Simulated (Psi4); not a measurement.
# wB97X-V/cc-pVTZ run of CS (carbon monosulfide)

Aim: the vertical ionisation energy of CS (carbon monosulfide) at wB97X-V/cc-pVTZ, from 2 runs. 

The results are computed with Psi4 1.11.

16 further runs of the same task are left out: 16 that didn't finish.

**The experiment to reproduce.**

NIST CCCBDB quotes, for the gas: dipole moment 1.98 D.

The results are compared with them further down.

**1. The system as given**

CS: 2 atoms, total charge 0, spin state singlet. SMILES: `[C-]#[S+]`. The bond length is the measured one.

Bond lengths: C1–S2 1.535 Å.

**2. The energy at wB97X-V/cc-pVTZ**

cs.xyz

```xyz
2
CS
C      0.000000     0.000000     0.000000
S      0.000000     0.000000     1.534941
```

cs.py

```python
import psi4

psi4.set_memory(1600000000)
psi4.set_num_threads(1)
psi4.core.set_output_file('run.log', False)

with open('cs.xyz') as f:
    atoms = ''.join(f.readlines()[2:])
geom = psi4.geometry('0 1\n' + atoms + 'symmetry c1')

psi4.set_options({
    'reference': 'rks',
    'puream': True,
    'e_convergence': 1e-09,
    'd_convergence': 1e-08,
    'scf_type': 'pk',
    'dft_radial_points': 99,
    'dft_spherical_points': 590,
})

result = psi4.energy("wb97x-v/cc-pVTZ")
print(f'wb97x-v/cc-pVTZ energy: {result:.10f} Eh')
```

Run with:

```
$ python cs.py
```

run.log, cut to the lines that bear on the results:

```text
[...]
  Running in c1 symmetry.
[...]
  Nuclear repulsion =   33.096394079199136
[...]
  Multiplicity = 1
[...]
  Nalpha       = 11
  Nbeta        = 11
[...]
    Number of basis functions: 64
[...]
   @RKS iter   1:  -436.12682829826446   -5.24994e-01   4.23274e-03 DIIS/ADIIS
[...]
   @RKS iter  10:  -436.16458685809579   -3.01270e-12   3.91146e-09 DIIS
[...]
    Orbital Energies [Eh]
    ---------------------
    Doubly Occupied:
       1A    -88.934698     2A    -10.378422     3A     -8.096291
       4A     -6.048920     5A     -6.048920     6A     -6.047826
       7A     -0.966644     8A     -0.635146     9A     -0.456160
      10A     -0.456160    11A     -0.419504
[...]
  @RKS Final Energy:  -436.16458685809579
   => Energetics <=
    Nuclear Repulsion Energy =             33.0963940791991362
    One-Electron Energy =                -665.8670038758654073
    Two-Electron Energy =                 219.5650469363557420
    DFT Exchange-Correlation Energy =     -23.0511060905112934
    Empirical Dispersion Energy =           0.0000000000000000
    VV10 Nonlocal Energy =                  0.0920820927259480
    Total Energy =                       -436.1645868580957881
[...]
 Multipole Moments:
 ------------------------------------------------------------------------------------
     Multipole            Electronic (a.u.)      Nuclear  (a.u.)        Total (a.u.)
 ------------------------------------------------------------------------------------
 L = 1.  Multiply by 2.5417464519 to convert [e a0] to [Debye]
 Dipole X            :         -0.0000000            0.0000000           -0.0000000
 Dipole Y            :         -0.0000000            0.0000000           -0.0000000
 Dipole Z            :          0.7085500            0.0110540            0.7196040
 Magnitude           :                                                    0.7196040
[...]
```

On the terminal:

```text
wb97x-v/cc-pVTZ energy: -436.1645868581 Eh
```

Wall time 6.6 s (1 thread of AMD EPYC 9R45 (Zen 5), shared host); peak memory 0.65 GiB.

**3. The doublet cation, same level**

job.in

```
memory 1600 MB

molecule system {
  1 2
  C      0.000000     0.000000     0.000000
  S      0.000000     0.000000     1.534941
  symmetry c1
}

set {
  reference uks
  puream true
  e_convergence 1e-09
  d_convergence 1e-08
  scf_type pk
  dft_radial_points 99
  dft_spherical_points 590
  maxiter 100
}

e_tot, wfn = energy('wb97x-v/cc-pVTZ', return_wfn=True)
print_variables()
```

Run with:

```
$ psi4 -n 1 job.in job.out
```

job.out, cut to the lines that bear on the results:

```text
[...]
  Running in c1 symmetry.
[...]
  Nuclear repulsion =   33.096394079199136
[...]
  Multiplicity = 2
[...]
  Nalpha       = 11
  Nbeta        = 10
[...]
    Number of basis functions: 64
[...]
   @UKS iter   1:  -435.71506027464415   -1.13226e-01   2.77726e-03 ADIIS/DIIS
[...]
   @UKS iter  13:  -435.73975848039782   -2.18279e-11   9.81163e-09 DIIS
[...]
   @S^2 Observed:                8.082451660E-01
[...]
    Orbital Energies [Eh]
    ---------------------
    Alpha Occupied:
       1A    -89.292303     2A    -10.767986     3A     -8.443479
       4A     -6.399705     5A     -6.394552     6A     -6.394552
       7A     -1.293212     8A     -0.967873     9A     -0.810535
      10A     -0.766816    11A     -0.766816
    Alpha Virtual:
      12A     -0.317024    13A     -0.317024    14A     -0.088647
      15A      0.062158    16A      0.104315    17A      0.104315
      18A      0.133950    19A      0.141505    20A      0.141505
      21A      0.169942    22A      0.194816    23A      0.194816
      24A      0.244771    25A      0.244771    26A      0.450357
[...]
  @UKS Final Energy:  -435.73975848039782
   => Energetics <=
    Nuclear Repulsion Energy =             33.0963940791991362
    One-Electron Energy =                -658.4032205339515258
    Two-Electron Energy =                 212.3632189691126086
    DFT Exchange-Correlation Energy =     -22.8851906781083372
    Empirical Dispersion Energy =           0.0000000000000000
    VV10 Nonlocal Energy =                  0.0890396833502862
    Total Energy =                       -435.7397584803978248
[...]
 Multipole Moments:
 ------------------------------------------------------------------------------------
     Multipole            Electronic (a.u.)      Nuclear  (a.u.)        Total (a.u.)
 ------------------------------------------------------------------------------------
 L = 1.  Multiply by 2.5417464519 to convert [e a0] to [Debye]
 Dipole X            :         -0.0000000            0.0000000           -0.0000000
 Dipole Y            :         -0.0000000            0.0000000           -0.0000000
 Dipole Z            :         -0.2957559            0.0110540           -0.2847020
 Magnitude           :                                                    0.2847020
[...]
```

It took 8.7 s on 1 thread of AMD EPYC 9R45 (Zen 5), shared host; peak memory 0.65 GiB.

**4. Outcome**

At wB97X-V/cc-pVTZ:

| quantity | value |
| --- | --- |
| singlet CS: total energy | -436.16459 Eh |
| singlet CS: dipole moment | 1.83 D |
| singlet CS: HOMO energy | -11.42 eV |
| singlet CS: LUMO energy | 0.09 eV |
| singlet CS: HOMO–LUMO gap | 11.51 eV |
| doublet cation: total energy | -435.73976 Eh |
| doublet cation: HOMO energy (highest over α and β) | -20.61 eV |
| doublet cation: LUMO energy (lowest over α and β) | -11.68 eV |
| doublet cation: ⟨S²⟩ | 0.808 |
| vertical ionisation energy (to the doublet cation) | 11.560 eV |

**Reading.** Removing an electron at fixed nuclei costs 11.56 eV (267 kcal/mol). The negative HOMO energy of the first species, 11.42 eV, lies 0.14 eV below that difference. At wB97X-V/cc-pVTZ: The measured dipole moment is 1.98 D (NIST CCCBDB); the computed value is 0.15 D (8 %) too low.
